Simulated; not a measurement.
# AsH3: one molecule under many settings

How do the results and run time of AsH3 respond when the settings are drawn wide?

Computed with an electronic-structure code, Gaussian basis. Level: the settings change from run to run.

**1. The molecule**

An earlier PBE-D4 in a triple-zeta def2 set relaxation fixed the geometry.

4 atoms, charge 0, spin multiplicity 1.

Atoms are counted from 1 here; the program's logs count them from 0.

Bond lengths: As1–H2 1.536 Å, As1–H3 1.536 Å, As1–H4 1.536 Å. Angles: H2–As1–H3 91.1°, H2–As1–H4 91.1°, H3–As1–H4 91.1°.

**2. wB97/def2-SVP**

Options: atoms shaken by 0.08 Å.

File in.yaml:

```yaml
crystal:
  periodic: [false, false, false]
  atoms:
    - {symbol: As, position_ang: [0.047370, -0.027204, 0.680625]}
    - {symbol: H, position_ang: [1.454393, -0.085494, -0.284244]}
    - {symbol: H, position_ang: [-0.622772, 1.204630, -0.176300]}
    - {symbol: H, position_ang: [-0.601751, -1.068697, -0.124443]}
basis:
  gaussian: {orbitals: def2-SVP}
hamiltonian: {xc: {name: wB97}}
scf: {omitted_lower_state_checks: [starts]}
```

Command:

```console
$ dft run in.yaml --threads 2 --pin off --events-out ev --progress --plain --max-ram 4352MiB
```

The program printed:

```text
Functional definition: wB97
  name "wB97"
  cite "Chai & Head-Gordon, J. Chem. Phys. 128, 084106 (2008) doi:10.1063/1.2834918"
  cite "Becke, J. Chem. Phys. 107, 8554 (1997) doi:10.1063/1.475007"
  parameter omega = 0.4/bohr
  parameter cx1 = 1.13116
  parameter cx2 = -2.74915
  parameter cx3 = 12.0900
  parameter cx4 = -5.71642
  parameter css1 = -2.55352
  parameter css2 = 11.8926
  parameter css3 = -26.9452
  parameter css4 = 17.0927
  parameter cos1 = 3.99051
  parameter cos2 = -17.0066
  parameter cos3 = 1.07292
  parameter cos4 = 8.88211
  # The coefficients of nought are those of the uniform gas.
  exchange = spin_sum(e_x_unif_sr(omega)*poly(b97_u_x, 1, cx1, cx2, cx3, cx4)) + exact_x_lr(omega)
  correlation = spin_sum(e_c_pw_same_spin*poly(b97_u_same, 1, css1, css2, css3, css4))
      + integral(e_c_pw_opposite_spin*poly(b97_u_opposite, 1, cos1, cos2, cos3, cos4))
these checks for a lower state are left out or cut short: starts
537 factors; their error is unknown
145 factors; integrals over basis functions are off by at most 2.4e-5 eV
mean field evaluation 1: about -60885.7342 eV, gradient 9.9e0 eV
mean field evaluation 2: about -60885.8854 eV, gradient 6.4e0 eV
mean field evaluation 4: about -60885.9227 eV, gradient 2.0e-1 eV
mean field evaluation 8: about -60885.8864 eV, gradient 1.3e-2 eV
mean field -60885.88642275 eV, -2237.5150561000 hartree, gradient 3.2e-5 eV, S^2 0.000000; 0 other end points of the search recorded, 0 dependent functions left out
reference -60885.88641637 eV, -2237.5150558654 hartree; 18, 18 occupied and 29, 29 virtual orbitals, 537 factors
Total energy: -60885.88641637 eV, -2237.5150558654 hartree
Checks for a lower state left out: starts
```

Run time: 0.55 s. Hardware: 2 threads of Intel Xeon 6975P-C, shared host.

**3. B2PLYP/def2-SVP**

This run has charge +1, multiplicity 2, atoms shaken by 0.15 Å.

File in.yaml:

```yaml
crystal:
  periodic: [false, false, false]
  atoms:
    - {symbol: As, position_ang: [0.292755, 0.098016, 0.409463]}
    - {symbol: H, position_ang: [1.232768, -0.168078, -0.109300]}
    - {symbol: H, position_ang: [-0.796335, 1.220639, -0.243626]}
    - {symbol: H, position_ang: [-0.716780, -1.133594, -0.324903]}
basis:
  gaussian: {orbitals: def2-SVP}
total_charge: 1
magnetization: {spin_polarized: true, initial_magnetization: 1}
hamiltonian: {xc: {name: B2PLYP}}
```

The command is unchanged.

The program printed, shortened:

```text
Functional definition: B2PLYP
  name "B2PLYP"
  cite "Grimme, J. Chem. Phys. 124, 034108 (2006) doi:10.1063/1.2148954"
  cite "Becke, Phys. Rev. A 38, 3098 (1988) doi:10.1103/PhysRevA.38.3098"
  cite "Lee, Yang & Parr, Phys. Rev. B 37, 785 (1988) doi:10.1103/PhysRevB.37.785"
[...]
473 factors; integrals over basis functions are off by at most 1.1e-3 eV
[...]
mean field -60855.76835827 eV, -2236.4082376452 hartree, gradient 1.4e-6 eV, S^2 0.753972; 0 other end points of the search recorded, 0 dependent functions left out
9 core orbitals not correlated: weight in the atoms' cores, before any rotation towards them, 1.000 or more for the frozen orbitals, at most 0.000 for the correlated occupied ones
reference -60855.76846969 eV, -2236.4082417397 hartree; 9, 8 occupied and 29, 30 virtual orbitals, 473 factors
second order -7.47316346 eV of doubles, -0.00000000 eV of singles
Total energy: -60857.78622382 eV, -2236.4823928364 hartree
```

Run time: 0.45 s. Hardware: 2 threads of Intel Xeon 6975P-C, shared host.

⟨S²⟩ 0.754.

**4. B97/def2-SVP**

This run has unrestricted orbitals.

File in.yaml:

```yaml
crystal:
  periodic: [false, false, false]
  atoms:
    - {symbol: As, position_ang: [-0.005381, 0.005339, 0.651963]}
    - {symbol: H, position_ang: [1.267301, -0.030291, -0.206682]}
    - {symbol: H, position_ang: [-0.606184, 1.108496, -0.231422]}
    - {symbol: H, position_ang: [-0.655736, -1.083554, -0.213859]}
basis:
  gaussian: {orbitals: def2-SVP}
magnetization: {spin_polarized: true, initial_magnetization: 0}
hamiltonian: {xc: {name: B97}}
output: {forces: true}
```

Launched as before.

The program printed, shortened:

```text
Functional definition: B97
  name "B97"
  cite "Becke, J. Chem. Phys. 107, 8554 (1997) doi:10.1063/1.475007"
[...]
      + integral(e_c_pw_opposite_spin*poly(b97_u_opposite, cos0, cos1, cos2))
469 factors; integrals over basis functions are off by at most 1.0e-3 eV
[...]
mean field -60879.41537082 eV, -2237.2772493279 hartree, gradient 1.5e-5 eV, S^2 0.000000; 0 other end points of the search recorded, 0 dependent functions left out
[...]
reference -60879.41538582 eV, -2237.2772498792 hartree; 18, 18 occupied and 29, 29 virtual orbitals, 469 factors
Total energy: -60879.41538582 eV, -2237.2772498792 hartree
Atom 0 at    -0.005381     0.005339     0.651963 Å, force     0.002415    -0.002373    -0.289398 eV/Å
Atom 1 at     1.267301    -0.030291    -0.206682 Å, force    -0.054555     0.001965     0.096026 eV/Å
Atom 2 at    -0.606184     1.108496    -0.231422 Å, force     0.024979    -0.046660     0.097061 eV/Å
Atom 3 at    -0.655736    -1.083554    -0.213859 Å, force     0.027161     0.047068     0.096311 eV/Å
Dipole moment:     0.000648    -0.000651    -0.079302 e Å
```

It took 1 s on 2 threads of Intel Xeon 6975P-C, shared host.

Largest force 0.289 eV/Å, dipole 0.38 D, ⟨S²⟩ 0.000.

**5. r2SCAN0/aug-cc-pVDZ**

Set apart from the defaults: coordinates scaled by 0.92, D4 dispersion, the search for lower states set to off.

File in.yaml:

```yaml
crystal:
  periodic: [false, false, false]
  atoms:
    - {symbol: As, position_ang: [-0.004950, 0.004912, 0.599806]}
    - {symbol: H, position_ang: [1.165916, -0.027868, -0.190147]}
    - {symbol: H, position_ang: [-0.557689, 1.019816, -0.212909]}
    - {symbol: H, position_ang: [-0.603277, -0.996870, -0.196750]}
basis:
  gaussian: {orbitals: aug-cc-pVDZ}
hamiltonian: {xc: {name: r2SCAN0}, dispersion: d4}
scf: {lower_state_search: off}
```

Launched as before.

The program printed, shortened:

```text
Functional definition: r2SCAN0
  name "r2SCAN0"
  cite "Bursch, Neugebauer, Ehlert & Grimme, J. Chem. Phys. 156, 134105 (2022) doi:10.1063/5.0086040"
  cite "Furness, Kaplan, Ning, Perdew & Sun, J. Phys. Chem. Lett. 11, 8208 (2020) doi:10.1021/acs.jpclett.0c02405"
  cite "Furness, Kaplan, Ning, Perdew & Sun, J. Phys. Chem. Lett. 11, 9248 (2020) doi:10.1021/acs.jpclett.0c03077"
  parent r2scan
[...]
675 factors; integrals over basis functions are off by at most 6.3e-4 eV
[...]
mean field -60887.96614502 eV, -2237.5914844838 hartree, gradient 8.4e-6 eV, S^2 0.000000; 0 other end points of the search recorded, 0 dependent functions left out
reference -60887.96616070 eV, -2237.5914850600 hartree; 18, 18 occupied and 45, 45 virtual orbitals, 675 factors
Total energy: -60887.97463207 eV, -2237.5917963772 hartree
Checks for a lower state left out: stability, starts, cluster_reference, orbital_swaps, neighbouring_geometries, increment
```

Run time: 0.6 s. Hardware: 2 threads of Intel Xeon 6975P-C, shared host.

**6. PBE-QIDH/6-31G**

Set apart from the defaults: high accuracy.

File in.yaml:

```yaml
crystal:
  periodic: [false, false, false]
  atoms:
    - {symbol: As, position_ang: [-0.005381, 0.005339, 0.651963]}
    - {symbol: H, position_ang: [1.267301, -0.030291, -0.206682]}
    - {symbol: H, position_ang: [-0.606184, 1.108496, -0.231422]}
    - {symbol: H, position_ang: [-0.655736, -1.083554, -0.213859]}
basis:
  gaussian: {orbitals: 6-31G}
hamiltonian: {xc: {name: PBE-QIDH}}
accuracy: high
scf: {omitted_lower_state_checks: [starts]}
output: {forces: true}
```

Same command.

The program printed, shortened:

```text
Functional definition: PBE-QIDH
  name "PBE-QIDH"
  cite "Brémond, Sancho-García, Pérez-Jiménez & Adamo, J. Chem. Phys. 141, 031101 (2014) doi:10.1063/1.4890314"
  cite "Perdew, Burke & Ernzerhof, Phys. Rev. Lett. 77, 3865 (1996) doi:10.1103/PhysRevLett.77.3865"
[...]
599 factors; integrals over basis functions are off by at most 3.9e-9 eV
[...]
mean field -60860.47337874 eV, -2236.5811439582 hartree, gradient 2.4e-8 eV, S^2 0.000000; 0 other end points of the search recorded, 0 dependent functions left out
9 core orbitals not correlated: weight in the atoms' cores, before any rotation towards them, 1.000 or more for the frozen orbitals, at most 0.000 for the correlated occupied ones
reference -60860.47337946 eV, -2236.5811439848 hartree; 9, 9 occupied and 17, 17 virtual orbitals, 599 factors
second order -6.33939486 eV of doubles, -0.00000000 eV of singles
[...]
Total energy: -60862.58651108 eV, -2236.6588001395 hartree
Atom 0 at    -0.005381     0.005339     0.651963 Å, force     0.005585    -0.005529    -0.674559 eV/Å
Atom 1 at     1.267301    -0.030291    -0.206682 Å, force    -0.028905     0.002414     0.224634 eV/Å
Atom 2 at    -0.606184     1.108496    -0.231422 Å, force     0.011090    -0.022190     0.225152 eV/Å
Atom 3 at    -0.655736    -1.083554    -0.213859 Å, force     0.012230     0.025305     0.224773 eV/Å
Dipole moment:     0.001355    -0.001354    -0.165111 e Å
Checks for a lower state left out: starts
```

It took 1.1 s on 2 threads of Intel Xeon 6975P-C, shared host.

Largest force 0.675 eV/Å, dipole 0.79 D.

**7. rPW86-PBE/def2-mTZVPP**

Set apart from the defaults: charge +1, multiplicity 2, atoms shaken by 0.03 Å, D3(BJ) with three-body dispersion.

File in.yaml:

```yaml
crystal:
  periodic: [false, false, false]
  atoms:
    - {symbol: As, position_ang: [-0.012760, 0.024489, 0.636955]}
    - {symbol: H, position_ang: [1.218379, -0.059751, -0.162519]}
    - {symbol: H, position_ang: [-0.609570, 1.107827, -0.270600]}
    - {symbol: H, position_ang: [-0.682197, -1.098456, -0.144168]}
basis:
  gaussian: {orbitals: def2-mTZVPP}
total_charge: 1
magnetization: {spin_polarized: true, initial_magnetization: 1}
hamiltonian: {xc: {name: rPW86-PBE}, dispersion: d3bjatm}
scf: {omitted_lower_state_checks: [starts]}
output: {forces: true}
```

Launched as before.

The program printed, shortened:

```text
Functional definition: rPW86-PBE
  name "rPW86-PBE"
  cite "Murray, Lee & Langreth, J. Chem. Theory Comput. 5, 2754 (2009) doi:10.1021/ct900365q"
  cite "Perdew, Burke & Ernzerhof, Phys. Rev. Lett. 77, 3865 (1996) doi:10.1103/PhysRevLett.77.3865"
  parent pbe
[...]
532 factors; their error is unknown
[...]
mean field -60901.95410376 eV, -2238.1055324859 hartree, gradient 1.8e-5 eV, S^2 0.750734; 0 other end points of the search recorded, 0 dependent functions left out
[...]
reference -60901.95416967 eV, -2238.1055349083 hartree; 18, 17 occupied and 33, 34 virtual orbitals, 532 factors
Total energy: -60901.99261303 eV, -2238.1069476755 hartree
Atom 0 at    -0.012760     0.024489     0.636955 Å, force    -0.941088     0.054930    -2.213775 eV/Å
Atom 1 at     1.218379    -0.059751    -0.162519 Å, force     1.639709    -0.039703     0.360471 eV/Å
Atom 2 at    -0.609570     1.107827    -0.270600 Å, force    -0.291409     0.580222     0.943579 eV/Å
Atom 3 at    -0.682197    -1.098456    -0.144168 Å, force    -0.407212    -0.595450     0.909725 eV/Å
Dipole moment:    -0.001353    -0.005174    -0.101581 e Å
Checks for a lower state left out: starts
```

Wall time 0.85 s (2 threads of Intel Xeon 6975P-C, shared host).

Largest force 2.406 eV/Å, ⟨S²⟩ 0.751.

[end of part 1 of 2]
